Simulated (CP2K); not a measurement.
**GFN2-xTB run of C3H3N (SMILES C=CC#N)**

What is the vertical ionisation energy of C3H3N at GFN2-xTB? 

The results are computed with CP2K 2026.2.

5 further runs of the same task are left out: 5 that didn't finish.

**What is known from experiment.**

Vinyl cyanide (C₃H₃N), free molecule: rotational constants, level spacings and dipole moment

Q: What are the rotational constants of the ground vibrational state?
A: For the main isotopologue in the gas, rotational spectroscopy gives A = 49850.69655 ± 0.00043 MHz, B = 4971.212565 ± 0.000037 MHz and C = 4513.828516 ± 0.000039 MHz, quoted from earlier work [1]. These constants include zero-point motion, whose effect is far larger than the stated uncertainties. A calculated equilibrium geometry therefore needs a vibrational correction before the comparison means anything at this precision.

Q: How do the constants change when the molecule vibrates?
A: Coupled fits to laboratory spectra, largely broadband and taken at room temperature, show shifts in both directions [1]. In the ν₁₀ state all three constants fall, to A = 49550.03 ± 0.63, B = 4965.6692 ± 0.0098 and C = 4509.6228 ± 0.0013 MHz [1]. In the combination state ν₁₁ + ν₁₅ they rise, to 49890.72 ± 0.61, 4992.6723 ± 0.0070 and 4531.6029 ± 0.0013 MHz [1]. The largest changes are in A, which is 51864.336 ± 0.036 MHz in 2ν₁₅ but 47990.329 ± 0.047 MHz in 3ν₁₁ [1]. The ν₁₄ state lies between these two, at 50344.872 ± 0.021 MHz [1].

Q: Which vibrational energies are known from the same spectra?
A: Perturbations in the rotational spectrum fix the spacings between interacting levels very closely. The ν₁₁ + ν₁₅ level lies 2.391494 ± 0.000005 cm⁻¹ above ν₁₀, and 2ν₁₁ + ν₁₅ lies 6.44502 ± 0.00003 cm⁻¹ above ν₁₀ + ν₁₁ [1]. Above 2ν₁₅, ν₁₄ follows at 18.31812 ± 0.00002 cm⁻¹ and 3ν₁₁ at 23.16415 ± 0.00003 cm⁻¹ [1]. These are differences between anharmonic levels, not fundamental frequencies. Harmonic calculations can easily err by more than the smaller gaps, and may even reverse the order of the levels.

Q: What is the dipole moment?
A: The larger component, μₐ, is 3.815 ± 0.012 D from earlier laboratory work [2]. The smaller one, μ_b, is less settled: laboratory determinations quoted from 1985 and 2011 gave 0.894 ± 0.068 D and 0.687 ± 0.008 D [2]. Relative intensities of a-type and b-type lines from the cold interstellar cloud TMC-1 give 0.80 ± 0.03 D, with μₐ held at the laboratory value [2].

Q: Which value of μ_b suits a comparison best?
A: The astronomical study finds that the previously derived μ_b cannot reproduce its b-type intensities [2]. Its own result lies between the 1985 and 2011 values, and differs from the 2011 one by more than the combined uncertainties. Until the disagreement is resolved, a calculated μ_b is better set against the range of these three values than against the one with the smallest stated error.

Sources

[1] "Laboratory Characterization and Astrophysical Detection of Vibrationally Excited States of Vinyl Cyanide in Orion-KL" (2014, arXiv:1407.4363)
[2] "CN and CCH derivatives of ethylene and ethane: Confirmation of the detection of CH$_3$CH$_2$CCH in TMC-1" (2024, arXiv:2404.07585)

This is context; the session makes no direct comparison.

### Step 1. Starting point

C3H3N: 7 atoms, total charge 0, spin state singlet. SMILES: `C=CC#N`. The coordinates come from a PBE0-D4/def2-TZVP relaxation.

Bond lengths: C1–C2 1.329 Å, C2–C3 1.423 Å, C3–N4 1.152 Å, C1–H5 1.083 Å, C1–H6 1.083 Å, C2–H7 1.085 Å. Angles: C1–C2–C3 122.7°, C2–C3–N4 178.9°, C1–C2–H7 121.5°, C3–C2–H7 115.8°, C2–C1–H5 121.6°, C2–C1–H6 120.6°, H5–C1–H6 117.9°.

### Step 2. The energy at GFN2-xTB

run.inp

```
&FORCE_EVAL
  METHOD QS
  &DFT
    # Quickstep
    &QS
      METHOD XTB
      EPS_DEFAULT 1.0E-10
      &XTB
        GFN_TYPE TBLITE
        &TBLITE
          METHOD GFN2
        &END TBLITE
        CHECK_ATOMIC_CHARGES F
      &END XTB
    &END QS
    &POISSON
      PERIODIC NONE
      POISSON_SOLVER ANALYTIC
    &END POISSON
    # SCF settings
    &SCF
      SCF_GUESS ATOMIC
      EPS_SCF 1.0E-06
      MAX_SCF 150
      ADDED_MOS 2
      &DIAGONALIZATION
        ALGORITHM STANDARD
      &END DIAGONALIZATION
      &MIXING
        METHOD DIRECT_P_MIXING
        ALPHA 0.4
      &END MIXING
      &SMEAR ON
        METHOD FERMI_DIRAC
        ELECTRONIC_TEMPERATURE [K] 300
      &END SMEAR
    &END SCF
    &PRINT
      &MOMENTS
        PERIODIC F
        REFERENCE COM
        MAX_MOMENT 1
      &END MOMENTS
      &MO ON
        ENERGIES T
        OCCUPATION_NUMBERS T
        NDIGITS 6
        &EACH
          QS_SCF 0
        &END EACH
        ADD_LAST NUMERIC
      &END MO
      &HIRSHFELD OFF
      &END HIRSHFELD
    &END PRINT
  &END DFT
  &SUBSYS
    # box in angstrom
    &CELL
      ABC 14.4 16.4 13.9
      PERIODIC NONE
    &END CELL
    &COORD
      UNIT bohr
      C     -1.0220395     1.5676223    -0.6624624
      C      0.7021844     0.1988370     0.5469056
      C      0.7810616    -2.4866528     0.4135288
      N      0.8789494    -4.6595922     0.3314202
      H     -2.4653934     0.6929437    -1.8203732
      H     -1.0213970     3.6082620    -0.5149693
      H      2.1466344     1.0785612     1.7059503
    &END COORD
    &TOPOLOGY
      &CENTER_COORDINATES
      &END CENTER_COORDINATES
    &END TOPOLOGY
  &END SUBSYS
&END FORCE_EVAL

&GLOBAL
  PROJECT_NAME run
  RUN_TYPE ENERGY
  PRINT_LEVEL MEDIUM
&END GLOBAL
```

Command:

```sh
$ OMP_NUM_THREADS=1 cp2k.psmp -i run.inp > run.out 2>&1
```

Standard output:

```text
CP2K| version string:                                       CP2K version 2026.2
[...]
 GLOBAL| Method name                                                        CP2K
[...]
 GLOBAL| Run type                                                         ENERGY
[...]
                             - Atoms:                                          7
[...]
                             - Spherical basis functions:                     19
[...]
 Number of electrons:                                                         20
[...]
  *** SCF run converged in    14 steps ***
[...]
  Fermi energy:                                                -0.31516307290345
[...]
 TB_DIPOLE| Moment [Debye]         -0.31336436       2.46765219      -0.06012153
 TB_DIPOLE| Derivative [a.u.]       0.00000000       0.00000000       0.00000000
[...]
 ENERGY| Total FORCE_EVAL ( QS ) energy [hartree]            -10.790826802613827
[...]
```

It took 0.2 s on 1 thread of Arm Neoverse V2, shared host.

### Step 3. The doublet cation

qs.inp

```
&GLOBAL
 PROJECT_NAME qs
 RUN_TYPE ENERGY
 PRINT_LEVEL MEDIUM
&END GLOBAL

&FORCE_EVAL
 METHOD QUICKSTEP
 &DFT
  CHARGE 1
  MULTIPLICITY 2
  LSD T
  &QS
   METHOD XTB
   EPS_DEFAULT 1.0E-10
   &XTB
    GFN_TYPE TBLITE
    &TBLITE
     METHOD GFN2
    &END TBLITE
    CHECK_ATOMIC_CHARGES F
   &END XTB
  &END QS
  &POISSON
   PERIODIC NONE
   POISSON_SOLVER ANALYTIC
  &END POISSON
  &SCF
   SCF_GUESS ATOMIC
   EPS_SCF 1.0E-06
   MAX_SCF 150
   ADDED_MOS 2
   &DIAGONALIZATION
    ALGORITHM STANDARD
   &END DIAGONALIZATION
   &MIXING
    METHOD DIRECT_P_MIXING
    ALPHA 0.4
   &END MIXING
   &SMEAR ON
    METHOD FERMI_DIRAC
    ELECTRONIC_TEMPERATURE [K] 300
    FIXED_MAGNETIC_MOMENT 1.0
   &END SMEAR
  &END SCF
  &PRINT
   &MOMENTS
    PERIODIC F
    REFERENCE COM
    MAX_MOMENT 1
   &END MOMENTS
   &MO ON
    ENERGIES T
    OCCUPATION_NUMBERS T
    NDIGITS 6
    &EACH
     QS_SCF 0
    &END EACH
    ADD_LAST NUMERIC
   &END MO
   &HIRSHFELD OFF
   &END HIRSHFELD
  &END PRINT
 &END DFT
 &SUBSYS
  &CELL
   ABC [angstrom] 14.4 16.4 13.9
   PERIODIC NONE
  &END CELL
  &COORD
   UNIT bohr
   C     -1.0220395     1.5676223    -0.6624624
   C      0.7021844     0.1988370     0.5469056
   C      0.7810616    -2.4866528     0.4135288
   N      0.8789494    -4.6595922     0.3314202
   H     -2.4653934     0.6929437    -1.8203732
   H     -1.0213970     3.6082620    -0.5149693
   H      2.1466344     1.0785612     1.7059503
  &END COORD
  &TOPOLOGY
   &CENTER_COORDINATES
   &END CENTER_COORDINATES
  &END TOPOLOGY
 &END SUBSYS
&END FORCE_EVAL
```

Command:

```sh
$ OMP_NUM_THREADS=1 cp2k.psmp -i qs.inp -o qs.out
```

Standard output:

```text
CP2K| version string:                                       CP2K version 2026.2
[...]
 GLOBAL| Method name                                                        CP2K
[...]
 GLOBAL| Run type                                                         ENERGY
[...]
                             - Atoms:                                          7
[...]
                             - Spherical basis functions:                     19
[...]
 Number of electrons:                                                         10
[...]
  *** SCF run converged in    23 steps ***
[...]
  Fermi energy:                                                -0.63634788817740
[...]
 TB_DIPOLE| Moment [Debye]         -0.70420317       3.67521562      -0.26964926
 TB_DIPOLE| Derivative [a.u.]       0.00000000       0.00000000       0.00000000
[...]
 ENERGY| Total FORCE_EVAL ( QS ) energy [hartree]            -10.227582254573406
[...]
```

Wall time 0.22 s (1 thread of Arm Neoverse V2, shared host).

### Step 4. Outcome

At GFN2-xTB:

| quantity | value |
| --- | --- |
| singlet C3H3N: total energy | -10.79083 Eh |
| singlet C3H3N: dipole moment (from atomic charges alone) | 2.49 D |
| singlet C3H3N: HOMO energy | -11.66 eV |
| singlet C3H3N: LUMO energy | -7.68 eV |
| singlet C3H3N: HOMO–LUMO gap | 3.98 eV |
| singlet C3H3N: dispersion energy | -7.53 kJ/mol |
| doublet cation: total energy | -10.22758 Eh |
| doublet cation: HOMO energy (highest over α and β) | -18.91 eV |
| doublet cation: LUMO energy (lowest over α and β) | -18.77 eV |
| doublet cation: dispersion energy | -5.93 kJ/mol |
| vertical ionisation energy (to the doublet cation) | 15.327 eV |

**Reading.** The vertical ionisation energy comes to 15.33 eV (353 kcal/mol). No empirical shift is applied, and without it xTB methods put this difference several eV too high. The dipole (singlet C3H3N) comes from point charges on the atoms alone, without atomic dipoles, so it is partial.
